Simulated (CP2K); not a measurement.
# CH3N (methanimine): B3LYP/cc-pVTZ

Aim: the vertical ionisation energy of CH3N (methanimine) at B3LYP/cc-pVTZ, from 2 runs. 

Program for the calculation: CP2K 2026.2.

**Experimental background.**

NIST CCCBDB quotes, for the gas: dipole moment 2 D.

The runs below are set against these values where they give the same quantity.

### Step 1. The molecule

CH3N has 5 atoms, charge 0, and is taken as a singlet. SMILES: `C=N`. The shape is that of a PBE0-D4/def2-TZVP optimisation.

Bond lengths: C1–N2 1.261 Å, C1–H3 1.096 Å, C1–H4 1.092 Å, N2–H5 1.021 Å. Angles: C1–N2–H5 111.0°, N2–C1–H3 124.9°, N2–C1–H4 118.8°, H3–C1–H4 116.3°.

### Step 2. A single-point energy at B3LYP/cc-pVTZ

Contents of gas.inp:

```
&GLOBAL
 PROJECT gas
 RUN_TYPE ENERGY
 PRINT_LEVEL MEDIUM
&END GLOBAL

&FORCE_EVAL
 METHOD Quickstep
 &DFT
  BASIS_SET_FILE_NAME ./cc_pvtz.basis
  POTENTIAL_FILE_NAME POTENTIAL
  CHARGE 0
  MULTIPLICITY 1
  # Quickstep
  &QS
   METHOD GAPW
   EPS_DEFAULT 1.0E-10
  &END QS
  &MGRID
   CUTOFF 280
   REL_CUTOFF 50
   NGRIDS 4
  &END MGRID
  &POISSON
   PERIODIC NONE
   POISSON_SOLVER MULTIPOLE
  &END POISSON
  # SCF settings
  &SCF
   SCF_GUESS ATOMIC
   EPS_SCF 1.0E-07
   MAX_SCF 150
   ADDED_MOS 3
   &DIAGONALIZATION
    ALGORITHM STANDARD
   &END DIAGONALIZATION
   &MIXING
    METHOD DIRECT_P_MIXING
    ALPHA 0.4
   &END MIXING
  &END SCF
  &XC
   &XC_FUNCTIONAL
    &HYB_GGA_XC_B3LYP
    &END HYB_GGA_XC_B3LYP
   &END XC_FUNCTIONAL
   # exact exchange
   &HF
    FRACTION 0.2
    &SCREENING
     EPS_SCHWARZ 1.0E-10
     SCREEN_ON_INITIAL_P F
    &END SCREENING
    &INTERACTION_POTENTIAL
     POTENTIAL_TYPE COULOMB
    &END INTERACTION_POTENTIAL
    &MEMORY
     MAX_MEMORY 1050
    &END MEMORY
   &END HF
  &END XC
  # extra output
  &PRINT
   &MOMENTS
    PERIODIC F
    REFERENCE COM
    MAX_MOMENT 1
   &END MOMENTS
   &MO ON
    ENERGIES T
    OCCUPATION_NUMBERS T
    NDIGITS 6
    &EACH
     QS_SCF 0
    &END EACH
    ADD_LAST NUMERIC
   &END MO
   &LOWDIN ON
   &END LOWDIN
   &HIRSHFELD OFF
   &END HIRSHFELD
   &MO_MOLDEN ON
    NDIGITS 8
   &END MO_MOLDEN
  &END PRINT
 &END DFT
 &SUBSYS
  &CELL
   ABC [angstrom] 8.7 9.8 7.6
   PERIODIC NONE
  &END CELL
  &COORD
   C     -0.037200    -0.386500     0.038000
   N      0.623200     0.654300    -0.225900
   H     -1.090200    -0.400600     0.342700
   H      0.457500    -1.356900    -0.036200
   H      0.046700     1.489800    -0.118600
  &END COORD
  &TOPOLOGY
   &CENTER_COORDINATES
   &END CENTER_COORDINATES
  &END TOPOLOGY
  &KIND C
   BASIS_SET cc-pVTZ
   POTENTIAL ALL
   LEBEDEV_GRID 194
   RADIAL_GRID 100
  &END KIND
  &KIND N
   BASIS_SET cc-pVTZ
   POTENTIAL ALL
   LEBEDEV_GRID 194
   RADIAL_GRID 100
  &END KIND
  &KIND H
   BASIS_SET cc-pVTZ
   POTENTIAL ALL
   LEBEDEV_GRID 194
   RADIAL_GRID 100
  &END KIND
 &END SUBSYS
&END FORCE_EVAL
```

On the command line:

```console
$ OMP_NUM_THREADS=1 cp2k.psmp gas.inp > gas.out
```

Standard output:

```text
CP2K| version string:                                       CP2K version 2026.2
[...]
 GLOBAL| Method name                                                        CP2K
[...]
 GLOBAL| Run type                                                         ENERGY
[...]
 DFT| Spin restricted Kohn-Sham (RKS) calculation                            RKS
 DFT| Multiplicity                                                             1
[...]
 DFT| Charge                                                                   0
[...]
 FUNCTIONAL| HYB_GGA_XC_B3LYP:
[...]
 QS| Method:                                                                GAPW
[...]
 QS| Density cutoff [a.u.]:                                                140.0
[...]
 QS| Relative density cutoff [a.u.]:                                        25.0
[...]
                             - Atoms:                                          5
[...]
                             - Spherical basis functions:                    102
[...]
 Number of electrons:                                                         16
[...]
     1 P_Mix/Diag. 0.40E+00    9.7     1.15404266       -94.9005787655 -9.49E+01
[...]
    16 DIIS/Diag.  0.18E-07    1.1     0.00000003       -94.6694113899  4.26E-14
  *** SCF run converged in    16 steps ***
[...]
  Overlap energy of the core charge distribution:               0.00000431092490
  Self energy of the core charge distribution:                -81.14374523884399
  Core Hamiltonian energy:                                    -13.12136960305800
  Hartree energy:                                              29.57469536451635
  Exchange-correlation energy:                                 -4.48639772506379
  Hartree-Fock Exchange energy:                                -2.56019655237350
[...]
                     Mulliken Population Analysis
 #  Atom  Element  Kind  Atomic population                           Net charge
       1     C        1          6.082004                             -0.082004
       2     N        2          7.233935                             -0.233935
       3     H        3          0.932054                              0.067946
       4     H        3          0.894668                              0.105332
       5     H        3          0.857339                              0.142661
 # Total charge                             16.000000                 -0.000000
[...]
  Dipole moment [Debye]
    X= -0.1817456E+01 Y= -0.3914725E+00 Z=  0.5557458E+00  Total=      1.9404256
 ENERGY| Total FORCE_EVAL ( QS ) energy [hartree]            -94.669411389942312
[...]
```

Wall time 27 s (1 thread of Arm Neoverse V1, shared host); peak memory 0.5 GiB.

### Step 3. The doublet cation at the same level

Contents of gas.inp:

```
&GLOBAL
   PROJECT_NAME gas
   RUN_TYPE ENERGY
   PRINT_LEVEL MEDIUM
&END GLOBAL

&FORCE_EVAL
   METHOD Quickstep
   &DFT
      BASIS_SET_FILE_NAME ./cc_pvtz.basis
      POTENTIAL_FILE_NAME POTENTIAL
      CHARGE 1
      MULTIPLICITY 2
      UKS T
      &QS
         METHOD GAPW
         EPS_DEFAULT 1.0E-10
      &END QS
      &MGRID
         CUTOFF 280
         REL_CUTOFF 50
         NGRIDS 4
      &END MGRID
      &POISSON
         PERIODIC NONE
         POISSON_SOLVER MULTIPOLE
      &END POISSON
      &SCF
         SCF_GUESS ATOMIC
         EPS_SCF 1.0E-06
         MAX_SCF 40
         &OT
            MINIMIZER CG
            PRECONDITIONER FULL_SINGLE_INVERSE
         &END OT
         &OUTER_SCF
            EPS_SCF 1.0E-06
            MAX_SCF 5
         &END OUTER_SCF
      &END SCF
      &XC
         &XC_FUNCTIONAL
            &HYB_GGA_XC_B3LYP
            &END HYB_GGA_XC_B3LYP
         &END XC_FUNCTIONAL
         &HF
            FRACTION 0.2
            &SCREENING
               EPS_SCHWARZ 1.0E-10
            &END SCREENING
            &MEMORY
               MAX_MEMORY 1050
            &END MEMORY
         &END HF
      &END XC
      &PRINT
         &MOMENTS
            PERIODIC F
            REFERENCE COM
            MAX_MOMENT 1
         &END MOMENTS
         &MO_CUBES
            NLUMO 5
            NHOMO -1
            WRITE_CUBE F
         &END MO_CUBES
         &LOWDIN ON
         &END LOWDIN
         &HIRSHFELD OFF
         &END HIRSHFELD
      &END PRINT
   &END DFT
   &SUBSYS
      &CELL
         ABC 8.7 9.8 7.6
         PERIODIC NONE
      &END CELL
      &COORD
         SCALED T
         C    0.52256322   0.45378061   0.49731579
         N    0.59847126   0.55998469   0.46259211
         H    0.40152874   0.45234184   0.53740789
         H    0.57942529   0.35476020   0.48755263
         H    0.53220690   0.64523980   0.47671053
      &END COORD
      &KIND C
         BASIS_SET cc-pVTZ
         POTENTIAL ALL
         LEBEDEV_GRID 194
         RADIAL_GRID 100
      &END KIND
      &KIND N
         BASIS_SET cc-pVTZ
         POTENTIAL ALL
         LEBEDEV_GRID 194
         RADIAL_GRID 100
      &END KIND
      &KIND H
         BASIS_SET cc-pVTZ
         POTENTIAL ALL
         LEBEDEV_GRID 194
         RADIAL_GRID 100
      &END KIND
   &END SUBSYS
&END FORCE_EVAL
```

On the command line:

```console
$ OMP_NUM_THREADS=1 cp2k.psmp -i gas.inp > gas.out 2>&1
```

Standard output:

```text
CP2K| version string:                                       CP2K version 2026.2
[...]
 GLOBAL| Method name                                                        CP2K
[...]
 GLOBAL| Run type                                                         ENERGY
[...]
 DFT| Spin unrestricted (spin-polarized) Kohn-Sham calculation               UKS
 DFT| Multiplicity                                                             2
[...]
 DFT| Charge                                                                   1
[...]
 FUNCTIONAL| HYB_GGA_XC_B3LYP:
[...]
 QS| Method:                                                                GAPW
[...]
 QS| Density cutoff [a.u.]:                                                140.0
[...]
 QS| Relative density cutoff [a.u.]:                                        25.0
[...]
                             - Atoms:                                          5
[...]
                             - Spherical basis functions:                    102
[...]
 Number of electrons:                                                          8
[...]
     1 OT CG       0.80E-01   10.5     0.32517216       -83.8837617533 -8.39E+01
[...]
    19 OT CG       0.30E-01    1.9     0.00000095       -94.2804986896 -3.60E-11
  *** SCF run converged in    19 steps ***
[...]
  Overlap energy of the core charge distribution:               0.00000431092785
  Self energy of the core charge distribution:                -81.14374523884399
  Core Hamiltonian energy:                                    -13.51057498537138
  Hartree energy:                                              30.00709560010662
  Exchange-correlation energy:                                 -4.20333722532673
  Hartree-Fock Exchange energy:                                -2.49875326216266
[...]
                     Mulliken Population Analysis
 #  Atom  Element  Kind  Atomic population (alpha,beta) Net charge  Spin moment
       1     C        1         2.915436     2.985830     0.098735    -0.070394
       2     N        2         3.839510     3.004299     0.156191     0.835210
       3     H        3         0.436336     0.324463     0.239201     0.111872
       4     H        3         0.415504     0.348884     0.235612     0.066621
       5     H        3         0.393215     0.336524     0.270261     0.056691
 # Total charge and spin        8.000000     7.000000     1.000000     1.000000
[...]
  Dipole moment [Debye]
    X= -0.1624318E+01 Y= -0.3077731E+00 Z=  0.4919986E+00  Total=      1.7248759
[...]
 HOMO - LUMO gap [eV] :    4.541614
 ENERGY| Total FORCE_EVAL ( QS ) energy [hartree]            -94.280498689584959
[...]
```

Wall time 5.2 min (1 thread of Arm Neoverse V1, shared host); peak memory 0.58 GiB.

### Step 4. Results

At B3LYP/cc-pVTZ:

```
                                          quantity         value
                        singlet CH3N: total energy  -94.66941 Eh
                       singlet CH3N: dipole moment        1.94 D
                         singlet CH3N: HOMO energy      -7.48 eV
                         singlet CH3N: LUMO energy      -0.61 eV
                       singlet CH3N: HOMO–LUMO gap       6.87 eV
                      doublet cation: total energy  -94.28050 Eh
doublet cation: HOMO energy (highest over α and β)     -18.19 eV
 doublet cation: LUMO energy (lowest over α and β)     -13.66 eV
                              doublet cation: ⟨S²⟩         0.760
vertical ionisation energy (to the doublet cation)     10.583 eV
```

In words: The vertical ionisation energy comes to 10.58 eV (244 kcal/mol). −ε(HOMO) before ionisation, 7.48 eV, is 3.11 eV below this ionisation energy. At B3LYP/cc-pVTZ: The measured dipole moment is 2.00 D (NIST CCCBDB); the computed value is 0.06 D (3.0 %) too low.
